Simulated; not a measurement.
We consider chalcopyrite ZnSiP2, described by HSE06 (PAW).

Numerical settings: plane-wave cutoff 500 eV, 6×6×6 k mesh, gaussian smearing 0.02 eV, scalar-relativistic PAW data made under PBE.

Cell (relaxed with r²SCAN):

```cif
data_P8Si4Zn4
_chemical_formula_sum 'Zn4 Si4 P8'
_space_group_name_H-M_alt 'I-42d'
_space_group_IT_number 122
_space_group_name_Hall 'I -4 2bw'
_cell_length_a 5.37693
_cell_length_b 5.37693
_cell_length_c 10.46825
_cell_angle_alpha 90.000
_cell_angle_beta 90.000
_cell_angle_gamma 90.000
loop_
_atom_site_label
_atom_site_type_symbol
_atom_site_symmetry_multiplicity
_atom_site_Wyckoff_symbol
_atom_site_fract_x
_atom_site_fract_y
_atom_site_fract_z
_atom_site_occupancy
Zn1 Zn 4 a 0.00000 0.00000 0.00000 1
Si1 Si 4 b 0.00000 0.00000 0.50000 1
P1 P 8 d 0.26682 0.25000 0.12500 1
```
(The calculation used a cell of 8 atoms; values per cell refer to that cell.)

Problem. Predict the band gap.

Solution. 
- band gap = 1.99 eV (on the SCF k mesh)

Measured, for comparison: band gap 2.1 eV (temperature not stated, no zero-point or thermal correction, single crystal, optical, our sources range from 2.07 to 2.30; as tabulated in Martinez et al. (2015), arXiv:1506.05371).

Note: cell and atoms aren't relaxed at this level (largest force component 0.19 eV/Å, pressure 0.7 GPa).

The computed numbers hold no vibrational or temperature effects.
